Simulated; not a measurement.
Mg2Si (fluorite or antifluorite type): measured values beside static-lattice DFT from the program (plane waves, PAW), each functional on its own relaxed cell.

Basis and source of the measured values:
- B₀: temperature not stated; sources disagree; as given in M. Råsander, M. A. Moram, The Journal of Chemical Physics (2015), arXiv:1505.02379
- gap: indirect, Γ–X; temperature not stated; as given in Byungki Ryu, Sungjin Park, Eun-Ae Choi et al., Journal of the Korean Physical Society (2019), arXiv:1905.06140
- C11, C12, C44: temperature not stated; as given in M. Råsander, M. A. Moram, The Journal of Chemical Physics (2015), arXiv:1505.02379
- ΔH_f: room temperature; 298 K; as given in Amanda Wang, Ryan Kingsbury, Matthew McDermott et al., Scientific Reports (2021), doi:10.1038/s41598-021-94550-5

```tsv
quantity	measured	HSE06	PBE	PBEsol
B₀ (GPa)	55.0	58.1	?	56.0
gap (eV)	0.77	0.56	?	0.11
C11 (GPa)	121	–	?	119
C12 (GPa)	22.0	–	?	24.6
C44 (GPa)	46.0	–	?	46.3
ΔH_f (eV/atom)	-0.27	–	?	-0.16
```

Problem. Some entries are withheld; supply them.

Solution. 
- B₀ (GPa), PBE: 54.1
- gap (eV), PBE: 0.22
- C11 (GPa), PBE: 116
- C12 (GPa), PBE: 23.1
- C44 (GPa), PBE: 44.8
- ΔH_f (eV/atom), PBE: -0.16

Where the basis is not the static lattice, differences also hold thermal and zero-point effects, which the calculations leave out.

All cells were relaxed under the symmetry of their starts (and spin orders); stability against distortions was not tested throughout.

Potentials: the later of the program's two PAW sets.

The program is a plane-wave DFT code.

Formation energies count from the lowest solids of the elements computed at the same level, not from gases.
